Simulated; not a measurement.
# CHOSi (doublet): SPW92, PBE, r2SCAN, PBE0, B3LYP over vertical spin and charge gaps and displaced geometries, cc-pVDZ, part 2 of 3

Gaussian basis; cc-pVDZ, all electrons in the functionals.

### 13 r2SCAN, charge 1, singlet

Input file in.yaml:

```yaml
crystal:
  periodic: [false, false, false]
  atoms:
    - {symbol: C, position_ang: [0.000000, -0.252496, 1.704393]}
    - {symbol: Si, position_ang: [0.000000, 0.153083, 0.018811]}
    - {symbol: O, position_ang: [0.000000, -0.110768, -1.469523]}
    - {symbol: H, position_ang: [0.000000, 0.501477, 2.492415]}
basis:
  gaussian: {orbitals: cc-pVDZ}
total_charge: 1
magnetization: {spin_polarized: true, initial_magnetization: 0}
hamiltonian: {xc: {name: r2SCAN}}
```

Run with:

```console
> dft run in.yaml --threads 1 --pin off --events-out ev --progress --plain --max-ram 2393MiB
```

Standard output, shortened:

```text
Functional definition: r2SCAN
  name "r2SCAN"
  cite "Furness, Kaplan, Ning, Perdew & Sun, J. Phys. Chem. Lett. 11, 8208 (2020) doi:10.1021/acs.jpclett.0c02405"
  cite "Furness, Kaplan, Ning, Perdew & Sun, J. Phys. Chem. Lett. 11, 9248 (2020) doi:10.1021/acs.jpclett.0c03077"
  parent r2scan
[...]
611 factors; their error is unknown
[...]
mean field -10961.66832168 eV, -402.8338807363 hartree, gradient 1.4e-5 eV, S^2 0.930096; 11 other end points of the search recorded, 0 dependent functions left out
reference -10961.66833014 eV, -402.8338810469 hartree; 14, 14 occupied and 37, 37 virtual orbitals, 611 factors
Total energy: -10961.66833014 eV, -402.8338810469 hartree
```

It took 23 s on 1 thread of Intel Xeon Platinum 8375C at 2.90GHz, shared host.

From the report: ⟨S²⟩ of the determinant 0.930 (pure singlet: 0.00). The determinant of r2SCAN (⟨S²⟩ 0.93) is far from a pure spin state, so its energy mixes those of several spin states; that is harmless only where they are near-degenerate.

From charge 0, doublet: +962.3 kJ/mol.

### 14 r2SCAN, charge 1, triplet

in.yaml: that of step 13 with these lines changed.

```diff
@@ -10,3 +10,3 @@
 total_charge: 1
-magnetization: {spin_polarized: true, initial_magnetization: 0}
+magnetization: {spin_polarized: true, initial_magnetization: 2}
 hamiltonian: {xc: {name: r2SCAN}}
```

The command is unchanged.

Standard output, shortened:

```text
Functional definition: r2SCAN
  name "r2SCAN"
  cite "Furness, Kaplan, Ning, Perdew & Sun, J. Phys. Chem. Lett. 11, 8208 (2020) doi:10.1021/acs.jpclett.0c02405"
  cite "Furness, Kaplan, Ning, Perdew & Sun, J. Phys. Chem. Lett. 11, 9248 (2020) doi:10.1021/acs.jpclett.0c03077"
  parent r2scan
[...]
611 factors; their error is unknown
[...]
mean field -10962.00806176 eV, -402.8463659538 hartree, gradient 2.3e-5 eV, S^2 2.030838; 0 other end points of the search recorded, 0 dependent functions left out
reference -10962.00807033 eV, -402.8463662687 hartree; 15, 13 occupied and 36, 38 virtual orbitals, 611 factors
Total energy: -10962.00807033 eV, -402.8463662687 hartree
```

It took 2.6 s on 1 thread of Intel Xeon Platinum 8375C at 2.90GHz, shared host.

From the report: ⟨S²⟩ of the determinant 2.031 (pure triplet: 2.00).

From charge 0, doublet: +929.5 kJ/mol.

### 15 r2SCAN, displaced geometry v1

Input file in.yaml:

```yaml
crystal:
  periodic: [false, false, false]
  atoms:
    - {symbol: C, position_ang: [-0.011813, -0.256304, 1.725366]}
    - {symbol: Si, position_ang: [-0.012646, 0.133132, 0.028631]}
    - {symbol: O, position_ang: [0.035318, -0.071409, -1.502316]}
    - {symbol: H, position_ang: [-0.067459, 0.478022, 2.489424]}
basis:
  gaussian: {orbitals: cc-pVDZ}
magnetization: {spin_polarized: true, initial_magnetization: 1}
hamiltonian: {xc: {name: r2SCAN}}
```

The command is unchanged.

Standard output, shortened:

```text
Functional definition: r2SCAN
  name "r2SCAN"
  cite "Furness, Kaplan, Ning, Perdew & Sun, J. Phys. Chem. Lett. 11, 8208 (2020) doi:10.1021/acs.jpclett.0c02405"
  cite "Furness, Kaplan, Ning, Perdew & Sun, J. Phys. Chem. Lett. 11, 9248 (2020) doi:10.1021/acs.jpclett.0c03077"
  parent r2scan
[...]
611 factors; their error is unknown
[...]
mean field -10971.64815595 eV, -403.2006328809 hartree, gradient 2.6e-5 eV, S^2 0.762339; 5 other end points of the search recorded, 0 dependent functions left out
reference -10971.64816435 eV, -403.2006331895 hartree; 15, 14 occupied and 36, 37 virtual orbitals, 611 factors
Total energy: -10971.64816435 eV, -403.2006331895 hartree
```

Wall time 4.3 s (1 thread of Intel Xeon Platinum 8375C at 2.90GHz, shared host).

From the report: ⟨S²⟩ of the determinant 0.762 (pure doublet: 0.75).

From charge 0, doublet: -0.6 kJ/mol.

### 16 r2SCAN, displaced geometry v2

Input file in.yaml:

```yaml
crystal:
  periodic: [false, false, false]
  atoms:
    - {symbol: C, position_ang: [0.105909, -0.248476, 1.697353]}
    - {symbol: Si, position_ang: [-0.058965, 0.165477, 0.023365]}
    - {symbol: O, position_ang: [0.017655, -0.130798, -1.473150]}
    - {symbol: H, position_ang: [0.100764, 0.426177, 2.507002]}
basis:
  gaussian: {orbitals: cc-pVDZ}
magnetization: {spin_polarized: true, initial_magnetization: 1}
hamiltonian: {xc: {name: r2SCAN}}
```

Same command.

Standard output, shortened:

```text
Functional definition: r2SCAN
  name "r2SCAN"
  cite "Furness, Kaplan, Ning, Perdew & Sun, J. Phys. Chem. Lett. 11, 8208 (2020) doi:10.1021/acs.jpclett.0c02405"
  cite "Furness, Kaplan, Ning, Perdew & Sun, J. Phys. Chem. Lett. 11, 9248 (2020) doi:10.1021/acs.jpclett.0c03077"
  parent r2scan
[...]
611 factors; their error is unknown
[...]
mean field -10971.61677940 eV, -403.1994798142 hartree, gradient 2.9e-5 eV, S^2 0.766271; 5 other end points of the search recorded, 0 dependent functions left out
reference -10971.61678784 eV, -403.1994801242 hartree; 15, 14 occupied and 36, 37 virtual orbitals, 611 factors
Total energy: -10971.61678784 eV, -403.1994801242 hartree
```

Run time: 5.5 s. Hardware: 1 thread of Intel Xeon Platinum 8375C at 2.90GHz, shared host.

From the report: ⟨S²⟩ of the determinant 0.766 (pure doublet: 0.75).

From charge 0, doublet: +2.4 kJ/mol.

### 17 PBE0, charge 0, doublet

Input file in.yaml:

```yaml
crystal:
  periodic: [false, false, false]
  atoms:
    - {symbol: C, position_ang: [0.000000, -0.252496, 1.704393]}
    - {symbol: Si, position_ang: [0.000000, 0.153083, 0.018811]}
    - {symbol: O, position_ang: [0.000000, -0.110768, -1.469523]}
    - {symbol: H, position_ang: [0.000000, 0.501477, 2.492415]}
basis:
  gaussian: {orbitals: cc-pVDZ}
magnetization: {spin_polarized: true, initial_magnetization: 1}
hamiltonian: {xc: {name: PBE0}}
output: {forces: true, orbitals: {seedname: orbitals}}
```

The command is unchanged.

Standard output:

```text
Functional definition: PBE0
  name "PBE0"
  cite "Adamo & Barone, J. Chem. Phys. 110, 6158 (1999) doi:10.1063/1.478522"
  cite "Perdew, Burke & Ernzerhof, Phys. Rev. Lett. 77, 3865 (1996) doi:10.1103/PhysRevLett.77.3865"
  parent pbe
  parameter a = 0.25
  parameter kappa = 0.804
  parameter beta = 0.06672455060314922
  exchange = (1 - a)*pbe_x(kappa = kappa, mu = beta*pi^2/3) + a*exact_x
  correlation = pbe_c(beta = beta)
490 factors; integrals over basis functions are off by at most 6.1e-4 eV
mean field evaluation 1: about -10958.6424 eV, gradient 4.3e1 eV
mean field evaluation 2: about -10914.4131 eV, gradient 1.1e2 eV
mean field evaluation 4: about -10966.1728 eV, gradient 1.0e1 eV
mean field evaluation 8: about -10966.9285 eV, gradient 1.6e-1 eV
mean field evaluation 16: about -10966.9301 eV, gradient 5.3e-3 eV
mean field evaluation 32: about -10966.9231 eV, gradient 7.1e-1 eV
mean field -10966.93014255 eV, -403.0272490866 hartree, gradient 2.2e-5 eV, S^2 0.767336; 4 other end points of the search recorded, 0 dependent functions left out
the calculation of the forces begins
reference -10966.93016172 eV, -403.0272497910 hartree; 15, 14 occupied and 36, 37 virtual orbitals, 490 factors
Total energy: -10966.93016172 eV, -403.0272497910 hartree
Atom 0 at     0.000000    -0.252496     1.704393 Å, force    -0.000000    -0.392884     0.127776 eV/Å
Atom 1 at     0.000000     0.153083     0.018811 Å, force     0.000000     0.394455     1.344321 eV/Å
Atom 2 at     0.000000    -0.110768    -1.469523 Å, force    -0.000000    -0.291794    -1.722580 eV/Å
Atom 3 at     0.000000     0.501477     2.492415 Å, force     0.000000     0.290223     0.250483 eV/Å
Dipole moment:    -0.000000     0.344291     0.425240 e Å
```

Wall time 2.5 s (1 thread of Intel Xeon Platinum 8375C at 2.90GHz, shared host).

From the report: ⟨S²⟩ of the determinant 0.767 (pure doublet: 0.75).

### 18 PBE0, charge 0, quartet

in.yaml: that of step 17 with these lines changed.

```diff
@@ -9,3 +9,3 @@
   gaussian: {orbitals: cc-pVDZ}
-magnetization: {spin_polarized: true, initial_magnetization: 1}
+magnetization: {spin_polarized: true, initial_magnetization: 3}
 hamiltonian: {xc: {name: PBE0}}
```

The command is unchanged.

Standard output:

```text
Functional definition: PBE0
  name "PBE0"
  cite "Adamo & Barone, J. Chem. Phys. 110, 6158 (1999) doi:10.1063/1.478522"
  cite "Perdew, Burke & Ernzerhof, Phys. Rev. Lett. 77, 3865 (1996) doi:10.1103/PhysRevLett.77.3865"
  parent pbe
  parameter a = 0.25
  parameter kappa = 0.804
  parameter beta = 0.06672455060314922
  exchange = (1 - a)*pbe_x(kappa = kappa, mu = beta*pi^2/3) + a*exact_x
  correlation = pbe_c(beta = beta)
490 factors; integrals over basis functions are off by at most 6.1e-4 eV
mean field evaluation 1: about -10957.5554 eV, gradient 4.2e1 eV
mean field evaluation 2: about -10879.2378 eV, gradient 1.2e2 eV
mean field evaluation 4: about -10964.4777 eV, gradient 6.8e0 eV
mean field evaluation 8: about -10964.8568 eV, gradient 6.7e-1 eV
mean field evaluation 16: about -10964.8612 eV, gradient 1.5e-3 eV
mean field -10964.86123857 eV, -402.9512182676 hartree, gradient 7.3e-5 eV, S^2 3.761129; 0 other end points of the search recorded, 0 dependent functions left out
the calculation of the forces begins
reference -10964.86125834 eV, -402.9512189941 hartree; 16, 13 occupied and 35, 38 virtual orbitals, 490 factors
Total energy: -10964.86125834 eV, -402.9512189941 hartree
Atom 0 at     0.000000    -0.252496     1.704393 Å, force    -0.000000    -1.424035     2.762499 eV/Å
Atom 1 at     0.000000     0.153083     0.018811 Å, force     0.000000     3.624510    -0.800957 eV/Å
Atom 2 at     0.000000    -0.110768    -1.469523 Å, force    -0.000000    -1.900989    -2.436897 eV/Å
Atom 3 at     0.000000     0.501477     2.492415 Å, force     0.000000    -0.299486     0.475355 eV/Å
Dipole moment:     0.000000    -0.024539     0.843713 e Å
```

Wall time 2 s (1 thread of Intel Xeon Platinum 8375C at 2.90GHz, shared host).

From the report: ⟨S²⟩ of the determinant 3.761 (pure quartet: 3.75).

From charge 0, doublet: +199.6 kJ/mol.

### 19 PBE0, charge 1, singlet

in.yaml: that of step 18 with these lines changed.

```diff
@@ -9,4 +9,5 @@
   gaussian: {orbitals: cc-pVDZ}
-magnetization: {spin_polarized: true, initial_magnetization: 3}
+total_charge: 1
+magnetization: {spin_polarized: true, initial_magnetization: 0}
 hamiltonian: {xc: {name: PBE0}}
-output: {forces: true, orbitals: {seedname: orbitals}}
+output: {orbitals: {seedname: orbitals}}
```

The command is unchanged.

Standard output, shortened:

```text
Functional definition: PBE0
  name "PBE0"
  cite "Adamo & Barone, J. Chem. Phys. 110, 6158 (1999) doi:10.1063/1.478522"
  cite "Perdew, Burke & Ernzerhof, Phys. Rev. Lett. 77, 3865 (1996) doi:10.1103/PhysRevLett.77.3865"
  parent pbe
[...]
489 factors; integrals over basis functions are off by at most 6.1e-4 eV
[...]
mean field -10956.90408016 eV, -402.6587980896 hartree, gradient 6.3e-6 eV, S^2 0.911407; 5 other end points of the search recorded, 0 dependent functions left out
reference -10956.90409978 eV, -402.6587988107 hartree; 14, 14 occupied and 37, 37 virtual orbitals, 489 factors
Total energy: -10956.90409978 eV, -402.6587988107 hartree
```

Wall time 6 s (1 thread of Intel Xeon Platinum 8375C at 2.90GHz, shared host).

From the report: ⟨S²⟩ of the determinant 0.911 (pure singlet: 0.00). The determinant of PBE0 (⟨S²⟩ 0.91) is far from a pure spin state, so its energy mixes those of several spin states; that is harmless only where they are near-degenerate.

From charge 0, doublet: +967.4 kJ/mol.

### 20 PBE0, charge 1, triplet

in.yaml: that of step 19 with these lines changed.

```diff
@@ -10,3 +10,3 @@
 total_charge: 1
-magnetization: {spin_polarized: true, initial_magnetization: 0}
+magnetization: {spin_polarized: true, initial_magnetization: 2}
 hamiltonian: {xc: {name: PBE0}}
```

Same command.

Standard output, shortened:

```text
Functional definition: PBE0
  name "PBE0"
  cite "Adamo & Barone, J. Chem. Phys. 110, 6158 (1999) doi:10.1063/1.478522"
  cite "Perdew, Burke & Ernzerhof, Phys. Rev. Lett. 77, 3865 (1996) doi:10.1103/PhysRevLett.77.3865"
  parent pbe
[...]
489 factors; integrals over basis functions are off by at most 6.1e-4 eV
[...]
mean field -10957.27584960 eV, -402.6724603643 hartree, gradient 8.5e-5 eV, S^2 2.028748; 0 other end points of the search recorded, 0 dependent functions left out
reference -10957.27586954 eV, -402.6724610974 hartree; 15, 13 occupied and 36, 38 virtual orbitals, 489 factors
Total energy: -10957.27586954 eV, -402.6724610974 hartree
```

Run time: 1.8 s. Hardware: 1 thread of Intel Xeon Platinum 8375C at 2.90GHz, shared host.

From the report: ⟨S²⟩ of the determinant 2.029 (pure triplet: 2.00).

From charge 0, doublet: +931.5 kJ/mol.

### 21 PBE0, displaced geometry v1

Input file in.yaml:

```yaml
crystal:
  periodic: [false, false, false]
  atoms:
    - {symbol: C, position_ang: [-0.011813, -0.256304, 1.725366]}
    - {symbol: Si, position_ang: [-0.012646, 0.133132, 0.028631]}
    - {symbol: O, position_ang: [0.035318, -0.071409, -1.502316]}
    - {symbol: H, position_ang: [-0.067459, 0.478022, 2.489424]}
basis:
  gaussian: {orbitals: cc-pVDZ}
magnetization: {spin_polarized: true, initial_magnetization: 1}
hamiltonian: {xc: {name: PBE0}}
output: {orbitals: {seedname: orbitals}}
```

Same command.

Standard output, shortened:

```text
Functional definition: PBE0
  name "PBE0"
  cite "Adamo & Barone, J. Chem. Phys. 110, 6158 (1999) doi:10.1063/1.478522"
  cite "Perdew, Burke & Ernzerhof, Phys. Rev. Lett. 77, 3865 (1996) doi:10.1103/PhysRevLett.77.3865"
  parent pbe
[...]
490 factors; integrals over basis functions are off by at most 6.5e-4 eV
[...]
mean field -10966.92488708 eV, -403.0270559517 hartree, gradient 3.3e-5 eV, S^2 0.765876; 4 other end points of the search recorded, 0 dependent functions left out
reference -10966.92490605 eV, -403.0270566488 hartree; 15, 14 occupied and 36, 37 virtual orbitals, 490 factors
Total energy: -10966.92490605 eV, -403.0270566488 hartree
```

Wall time 2.4 s (1 thread of Intel Xeon Platinum 8375C at 2.90GHz, shared host).

From the report: ⟨S²⟩ of the determinant 0.766 (pure doublet: 0.75).

From charge 0, doublet: +0.5 kJ/mol.

### 22 PBE0, displaced geometry v2

Input file in.yaml:

```yaml
crystal:
  periodic: [false, false, false]
  atoms:
    - {symbol: C, position_ang: [0.105909, -0.248476, 1.697353]}
    - {symbol: Si, position_ang: [-0.058965, 0.165477, 0.023365]}
    - {symbol: O, position_ang: [0.017655, -0.130798, -1.473150]}
    - {symbol: H, position_ang: [0.100764, 0.426177, 2.507002]}
basis:
  gaussian: {orbitals: cc-pVDZ}
magnetization: {spin_polarized: true, initial_magnetization: 1}
hamiltonian: {xc: {name: PBE0}}
output: {orbitals: {seedname: orbitals}}
```

Same command.

Standard output, shortened:

```text
Functional definition: PBE0
  name "PBE0"
  cite "Adamo & Barone, J. Chem. Phys. 110, 6158 (1999) doi:10.1063/1.478522"
  cite "Perdew, Burke & Ernzerhof, Phys. Rev. Lett. 77, 3865 (1996) doi:10.1103/PhysRevLett.77.3865"
  parent pbe
[...]
490 factors; integrals over basis functions are off by at most 6.1e-4 eV
[...]
mean field -10966.89743619 eV, -403.0260471501 hartree, gradient 2.9e-5 eV, S^2 0.774549; 4 other end points of the search recorded, 0 dependent functions left out
reference -10966.89745543 eV, -403.0260478571 hartree; 15, 14 occupied and 36, 37 virtual orbitals, 490 factors
Total energy: -10966.89745543 eV, -403.0260478571 hartree
```

It took 3.1 s on 1 thread of Intel Xeon Platinum 8375C at 2.90GHz, shared host.

From the report: ⟨S²⟩ of the determinant 0.775 (pure doublet: 0.75).

From charge 0, doublet: +3.2 kJ/mol.

### 23 B3LYP, charge 0, doublet

Input file in.yaml:

```yaml
crystal:
  periodic: [false, false, false]
  atoms:
    - {symbol: C, position_ang: [0.000000, -0.252496, 1.704393]}
    - {symbol: Si, position_ang: [0.000000, 0.153083, 0.018811]}
    - {symbol: O, position_ang: [0.000000, -0.110768, -1.469523]}
    - {symbol: H, position_ang: [0.000000, 0.501477, 2.492415]}
basis:
  gaussian: {orbitals: cc-pVDZ}
magnetization: {spin_polarized: true, initial_magnetization: 1}
hamiltonian: {xc: {name: B3LYP}}
```

Launched as before.

Standard output, shortened:

```text
Functional definition: B3LYP
  name "B3LYP"
  cite "Stephens, Devlin, Chabalowski & Frisch, J. Phys. Chem. 98, 11623 (1994) doi:10.1021/j100096a001"
  cite "Becke, Phys. Rev. A 38, 3098 (1988) doi:10.1103/PhysRevA.38.3098"
  cite "Lee, Yang & Parr, Phys. Rev. B 37, 785 (1988) doi:10.1103/PhysRevB.37.785"
  cite "Vosko, Wilk & Nusair, Can. J. Phys. 58, 1200 (1980) doi:10.1139/p80-159"
[...]
490 factors; integrals over basis functions are off by at most 6.1e-4 eV
[...]
mean field -10974.30077393 eV, -403.2981147936 hartree, gradient 1.0e-5 eV, S^2 0.761892; 3 other end points of the search recorded, 0 dependent functions left out
reference -10974.30095286 eV, -403.2981213691 hartree; 15, 14 occupied and 36, 37 virtual orbitals, 490 factors
Total energy: -10974.30095286 eV, -403.2981213691 hartree
```

It took 2 s on 1 thread of Intel Xeon Platinum 8375C at 2.90GHz, shared host.

From the report: ⟨S²⟩ of the determinant 0.762 (pure doublet: 0.75).

[end of part 2 of 3]
